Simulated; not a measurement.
# Li₂− (doublet): correlated methods under varied settings

Aim: run Li₂− (doublet) at one geometry under a spread of methods and options, and see what each costs and gives.

Program: an electronic-structure code, Gaussian basis. Level of theory: the settings change from run to run. These are calculated values, not measurements.

21 further runs of the same task are left out: 5 for a known fault of the program, 5 that didn't finish, 11 set aside as unsound or not needed.

## (1) The system

The geometry is a PBE0/def2-TZVPD stationary point (not a proven minimum).

2 atoms, charge -1, spin multiplicity 2.

Atoms are counted from 1 here; the program's logs count them from 0.

No contacts short enough for the rule that draws bonds.

## (2) BCCD(T)/def2-TZVP

The input, in.yaml:

```yaml
crystal:
  periodic: [false, false, false]
  atoms:
    - {symbol: Li, position_ang: [0.000000, 0.000000, 0.000000]}
    - {symbol: Li, position_ang: [0.000000, 0.000000, 3.117600]}
basis:
  gaussian: {orbitals: def2-TZVP}
total_charge: -1
magnetization: {spin_polarized: true, initial_magnetization: 1}
hamiltonian: {xc: {name: B3LYP}}
correlation: {method: bccd_t, electrons: outside_noble_gas, diis_vectors: 12}
output: {forces: true}
```

Command:

```console
dft run in.yaml --threads 1 --pin off --events-out ev --progress --plain --max-ram 2393MiB
```

The log of the run:

```text
Functional definition: B3LYP
  name "B3LYP"
  cite "Stephens, Devlin, Chabalowski & Frisch, J. Phys. Chem. 98, 11623 (1994) doi:10.1021/j100096a001"
  cite "Becke, Phys. Rev. A 38, 3098 (1988) doi:10.1103/PhysRevA.38.3098"
  cite "Lee, Yang & Parr, Phys. Rev. B 37, 785 (1988) doi:10.1103/PhysRevB.37.785"
  cite "Vosko, Wilk & Nusair, Can. J. Phys. 58, 1200 (1980) doi:10.1139/p80-159"
  parameter a0 = 0.2
  parameter ax = 0.72
  parameter ac = 0.81
  exchange = (1 - a0 - ax)*slater_x + ax*b88_x + a0*exact_x
  correlation = (1 - ac)*vwn_rpa_c + ac*lyp_c
304 factors; integrals over basis functions are off by at most 1.7e-4 eV
mean field evaluation 1: about -408.8717 eV, gradient 8.4e-1 eV
mean field evaluation 2: about -408.8717 eV, gradient 8.4e-1 eV
mean field evaluation 4: about -408.9332 eV, gradient 2.5e-1 eV
mean field evaluation 8: about -408.9434 eV, gradient 8.0e-3 eV
mean field evaluation 16: about -408.9434 eV, gradient 4.9e-6 eV
mean field -408.94338719 eV, -15.0283922874 hartree, gradient 4.6e-6 eV, S^2 0.825953; 4 other end points of the search recorded, 0 dependent functions left out
2 core orbitals not correlated: weight in the atoms' cores, before any rotation towards them, 1.000 or more for the frozen orbitals, at most 0.000 for the correlated occupied ones
reference -404.64616673 eV, -14.8704723481 hartree; 2, 1 occupied and 24, 25 virtual orbitals, 304 factors
second order -0.49058917 eV of doubles, -0.06447126 eV of singles
cycle   1  -0.76066036 eV  change   -2.1e-1 eV  update   8.5e-2
cycle   2  -0.90529742 eV  change   -1.4e-1 eV  update   4.4e-2
cycle   3  -0.93143805 eV  change   -2.6e-2 eV  update   2.2e-2
cycle   4  -0.96360204 eV  change   -3.2e-2 eV  update   1.3e-2
cycle   5  -0.95071480 eV  change    1.3e-2 eV  update   6.3e-3
cycle   6  -0.95702084 eV  change   -6.3e-3 eV  update   2.4e-3
cycle   7  -0.95709258 eV  change   -7.2e-5 eV  update   7.1e-4
cycle   8  -0.95689335 eV  change    2.0e-4 eV  update   2.5e-4
cycle   9  -0.95699557 eV  change   -1.0e-4 eV  update   8.3e-5
cycle  10  -0.95696212 eV  change    3.3e-5 eV  update   3.3e-5
cycle  11  -0.95699611 eV  change   -3.4e-5 eV  update   1.0e-5
cycle  12  -0.95698838 eV  change    7.7e-6 eV  update   3.5e-6
cycle  13  -0.95698781 eV  change    5.7e-7 eV  update   1.2e-6
cycle  14  -0.95698877 eV  change   -9.7e-7 eV  update   3.1e-7
perturbative correction -0.01363097 eV, -0.0005009290 hartree
the calculation of the forces begins
mean field evaluation 32: about -404.6462 eV, gradient 8.1e0 eV
Total energy: -405.61678647 eV, -14.9061419659 hartree
Atom 0 at     0.000000     0.000000     0.000000 Å, force     0.000000    -0.000000    -0.062820 eV/Å
Atom 1 at     0.000000     0.000000     3.117600 Å, force    -0.000000     0.000000     0.062820 eV/Å
Dipole moment:     0.000000    -0.000000    -0.000000 e Å
```

It took 1.6 s on 1 thread of Arm Neoverse V2, shared host.

From the report: ⟨S²⟩ of the determinant 0.826 (pure doublet: 0.75); correlation -0.9706 eV; largest double amplitude 0.18.

## (3) CISDT/cc-pVTZ-DK

The input, in.yaml:

```yaml
crystal:
  periodic: [false, false, false]
  atoms:
    - {symbol: Li, position_ang: [0.000000, 0.000000, 0.000000]}
    - {symbol: Li, position_ang: [0.000000, 0.000000, 3.117600]}
basis:
  gaussian: {orbitals: cc-pVTZ-DK, fitting: {mean_field: def2-universal-jkfit}}
total_charge: -1
magnetization: {spin_polarized: false, initial_magnetization: 1}
correlation: {active_space: {ras: {orbitals: [1, 1, 56], electrons: 3, max_holes: 3, max_particles: 3}, fixed_orbitals: true}}
accuracy: high
scf: {lower_state_search: off}
output: {forces: true}
```

Launched as before.

The log of the run:

```text
Functional definition: HF
  name "HF"
  cite "Fock, Z. Phys. 61, 126 (1930) doi:10.1007/BF01340294"
  parent pbe
  exchange = exact_x
  correlation = 0
these checks for a lower state are left out or cut short: starts, cluster_reference, orbital_swaps, neighbouring_geometries, increment
102 factors; integrals over basis functions are off by at most 2.8e-1 eV
mean field evaluation 1: about -404.6337 eV, gradient 1.7e0 eV
mean field evaluation 2: about -404.7090 eV, gradient 5.0e-1 eV
mean field evaluation 4: about -404.7139 eV, gradient 5.8e-4 eV
mean field evaluation 8: about -404.7139 eV, gradient 1.4e-4 eV
mean field evaluation 16: about -404.7623 eV, gradient 2.9e-1 eV
mean field -404.78594568 eV, -14.8756091299 hartree, gradient 1.9e-8 eV, S^2 0.750000; 1 other end points of the search recorded, 0 dependent functions left out
reference -404.78594568 eV, -14.8756091299 hartree; 4, 3 occupied and 56, 57 virtual orbitals, 102 factors
state -405.97600226 eV, -14.9193429026 hartree
the calculation of the forces begins
Total energy: -405.97600226 eV, -14.9193429026 hartree
Relativity: scalar
Atom 0 at     0.000000     0.000000     0.000000 Å, force     0.000000     0.000000     0.034621 eV/Å
Atom 1 at     0.000000     0.000000     3.117600 Å, force    -0.000000    -0.000000    -0.034621 eV/Å
Dipole moment:     0.000000     0.000000    -0.000876 e Å
Checks for a lower state left out: starts, cluster_reference, orbital_swaps, neighbouring_geometries, increment
```

It took 3.3 s on 1 thread of Arm Neoverse V2, shared host; peak memory 0.45 GiB.

From the report: 25,152 determinants.

## (4) CISD/STO-3G

The input, in.yaml:

```yaml
crystal:
  periodic: [false, false, false]
  atoms:
    - {symbol: Li, position_ang: [0.000000, 0.000000, 0.000000]}
    - {symbol: Li, position_ang: [0.000000, 0.000000, 3.117600]}
basis:
  gaussian: {orbitals: STO-3G}
total_charge: -1
magnetization: {spin_polarized: false, initial_magnetization: 1}
correlation: {active_space: {ras: {orbitals: [3, 1, 6], electrons: 7, max_holes: 2, max_particles: 2}, fixed_orbitals: true}}
accuracy: high
```

The command is unchanged.

The log of the run:

```text
Functional definition: HF
  name "HF"
  cite "Fock, Z. Phys. 61, 126 (1930) doi:10.1007/BF01340294"
  parent pbe
  exchange = exact_x
  correlation = 0
149 factors; integrals over basis functions are off by at most 5.6e-8 eV
mean field evaluation 1: about -396.2472 eV, gradient 1.3e0 eV
mean field evaluation 2: about -396.2660 eV, gradient 1.4e0 eV
mean field evaluation 4: about -396.3129 eV, gradient 1.1e-1 eV
mean field evaluation 8: about -396.3130 eV, gradient 3.0e-8 eV
mean field evaluation 16: about -396.3130 eV, gradient 4.6e-6 eV
mean field evaluation 32: about -396.4847 eV, gradient 3.0e-7 eV
mean field evaluation 64: about -394.7424 eV, gradient 1.2e0 eV
mean field -396.48470953 eV, -14.5705443282 hartree, gradient 1.5e-8 eV, S^2 0.750000; 7 other end points of the search recorded, 0 dependent functions left out
reference -396.48470953 eV, -14.5705443282 hartree; 4, 3 occupied and 6, 7 virtual orbitals, 149 factors
state -397.71068365 eV, -14.6155980462 hartree
Total energy: -397.71068365 eV, -14.6155980462 hartree
```

Run time: 0.09 s. Hardware: 1 thread of Arm Neoverse V2, shared host.

From the report: 282 determinants.

## (5) CISDT/def2-SVPD

The input, in.yaml:

```yaml
crystal:
  periodic: [false, false, false]
  atoms:
    - {symbol: Li, position_ang: [0.000000, 0.000000, 0.000000]}
    - {symbol: Li, position_ang: [0.000000, 0.000000, 3.117600]}
basis:
  gaussian: {orbitals: def2-SVPD}
total_charge: -1
magnetization: {spin_polarized: false, initial_magnetization: 1}
correlation: {active_space: {ras: {orbitals: [1, 1, 20], electrons: 3, max_holes: 3, max_particles: 3}, fixed_orbitals: true}}
output: {forces: true}
```

Launched as before.

The log of the run:

```text
Functional definition: HF
  name "HF"
  cite "Fock, Z. Phys. 61, 126 (1930) doi:10.1007/BF01340294"
  parent pbe
  exchange = exact_x
  correlation = 0
334 factors; integrals over basis functions are off by at most 8.0e-5 eV
mean field evaluation 1: about -404.1935 eV, gradient 1.5e0 eV
mean field evaluation 2: about -404.1936 eV, gradient 1.5e0 eV
mean field evaluation 4: about -404.2593 eV, gradient 1.4e-1 eV
mean field evaluation 8: about -404.2597 eV, gradient 5.0e-5 eV
mean field evaluation 16: about -404.3102 eV, gradient 2.9e-1 eV
mean field evaluation 32: about -404.2597 eV, gradient 1.6e-6 eV
mean field evaluation 64: about -403.5421 eV, gradient 4.0e-5 eV
mean field -404.33521915 eV, -14.8590452356 hartree, gradient 3.6e-6 eV, S^2 0.750000; 12 other end points of the search recorded, 0 dependent functions left out
reference -404.33521915 eV, -14.8590452356 hartree; 4, 3 occupied and 20, 21 virtual orbitals, 334 factors
state -405.43095517 eV, -14.8993127915 hartree
the calculation of the forces begins
Total energy: -405.43095517 eV, -14.8993127915 hartree
Atom 0 at     0.000000     0.000000     0.000000 Å, force     0.000000     0.000000    -0.064393 eV/Å
Atom 1 at     0.000000     0.000000     3.117600 Å, force    -0.000000    -0.000000     0.064393 eV/Å
Dipole moment:     0.000000    -0.000000     0.001270 e Å
```

Run time: 0.57 s. Hardware: 1 thread of Arm Neoverse V2, shared host.

From the report: 1,470 determinants.

## (6) NEVPT4(SD)(3,9)/6-31G

The input, in.yaml:

```yaml
crystal:
  periodic: [false, false, false]
  atoms:
    - {symbol: Li, position_ang: [0.000000, 0.000000, 0.000000]}
    - {symbol: Li, position_ang: [0.000000, 0.000000, 3.117600]}
basis:
  gaussian: {orbitals: 6-31G}
total_charge: -1
magnetization: {spin_polarized: false, initial_magnetization: 1}
hamiltonian: {pseudopotentials: {relativity: scalar}}
correlation: {method: fic_nevpt4_sd, electrons: outside_noble_gas, active_space: {window: {electrons: 3, orbitals: 9}}}
```

The command is unchanged.

The log of the run:

```text
Functional definition: HF
  name "HF"
  cite "Fock, Z. Phys. 61, 126 (1930) doi:10.1007/BF01340294"
  parent pbe
  exchange = exact_x
  correlation = 0
252 factors; integrals over basis functions are off by at most 1.0e-4 eV
mean field evaluation 1: about -404.2715 eV, gradient 1.4e0 eV
mean field evaluation 2: about -404.2753 eV, gradient 1.4e0 eV
mean field evaluation 4: about -404.3201 eV, gradient 9.6e-2 eV
mean field evaluation 8: about -404.3202 eV, gradient 5.9e-7 eV
mean field evaluation 16: about -404.4164 eV, gradient 9.1e-2 eV
mean field evaluation 32: about -404.3202 eV, gradient 1.8e-6 eV
mean field evaluation 64: about -400.0591 eV, gradient 4.4e0 eV
mean field evaluation 96: about -404.3202 eV, gradient 2.6e-3 eV
mean field -404.41645377 eV, -14.8620305528 hartree, gradient 1.9e-6 eV, S^2 0.750000; 13 other end points of the search recorded, 0 dependent functions left out
reference -404.32015689 eV, -14.8584917075 hartree; 4, 3 occupied and 14, 15 virtual orbitals, 252 factors
state -405.53154137 eV, -14.9030092661 hartree
state -405.53154137 eV, -14.9030092661 hartree; corrected -405.55226173 eV, -14.9037707253 hartree
Total energy: -405.55226173 eV, -14.9037707253 hartree
Relativity: scalar
```

It took 1.1 s on 1 thread of Arm Neoverse V2, shared host; peak memory 0.29 GiB.

From the report: 52 determinants; active occupations 1.74, 0.97, 0.13, 0.06, 0.06, 0.02, 0.02, 0.01, 0.00.

(Part 1 of 2 ends here.)
